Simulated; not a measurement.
According to the unnamed program at the PBE level (PAW), PdS₂ in the orthorhombic phase (Pbca; Pd on 4a, S on 8c) relaxes to a = 5.493 Å, b = 5.586 Å, c = 8.804 Å. Pd has 4 nearest neighbours from 2.33 Å (square planar). Its formation energy from the elements is -0.29 eV/atom, with no fitted shifts.

It is gapped at this level: 0.70 eV (indirect).

Measured, for comparison: gap (eV) 0.70 [indirect, bulk, cited; temperature not stated; as given in Two-dimensional noble-metal chalcogenides and phosphochalcogenides, Angew. Chem. Int. Ed. (2020), anie201914886, PMC7463173] against 0.70 (no spin–orbit coupling). The calculation is for a static lattice.

The first step of the workflow began from a Materials Project structure, measured or hypothetical; the Crystallography Open Database files this formula in space group No. 61, but the cells were not matched. Whether it is the stable phase at ambient conditions was not checked. Symmetry was held in the PBE relaxation; its stability against distortions is not shown here. No spin polarisation was allowed. The volume lies over 15 % above that of the usual cell of this phase: another minimum, or an error of the functional. A crystal of weakly bound layers computed without a dispersion correction: the cell and the soft elastic constants depend strongly on that. The references are the lowest solids computed at this level, not always the standard phases. Spin–orbit coupling is left out wherever it is not named.

Potentials: the earlier of the program's two PAW sets.
